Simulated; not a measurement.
WC in space group P-6m2 (No. 187; W on 1a, C on 1f), LDA (plane waves, PAW), all energies at zero smearing, with the estimated change up to a 700 eV cutoff added, with one set of potentials and settings (totals compare only within such a set). Cell of 2 atoms (1 W, 1 C): -10374.184 eV.

```csv
element,reference phase,E (eV/atom)
W,"Im-3m, 1 atoms in the cell",-10130.6821
C,"Fd-3m, 2 atoms in the cell",-242.9979
```

Formation energy per atom, worked out: (-10374.184 − 1×(-10130.6821) − 1×(-242.9979))/2 = -0.252 eV/atom (-24 kJ per mol of atoms), at 0 K, without zero-point energy or fitted corrections.

Measured, for comparison: ΔH_f (eV/atom) -0.21 [room temperature; 298 K; as given in Amanda Wang, Ryan Kingsbury, Matthew McDermott et al., Scientific Reports (2021), doi:10.1038/s41598-021-94550-5] against -0.25. The calculation is for a static lattice.

The cell was relaxed with LDA under the symmetry of its start; of distortions, only those at the zone centre were tested. No spin polarisation was allowed. The references are the lowest solids computed at this level, not always the standard phases. Scalar-relativistic: spin–orbit coupling is off unless named, which matters more the heavier the elements.

Potentials: the earlier of the program's two PAW sets. The files were generated under PBE; for other functionals the program regenerates the frozen cores, and for LDA and PBEsol the local potential too.
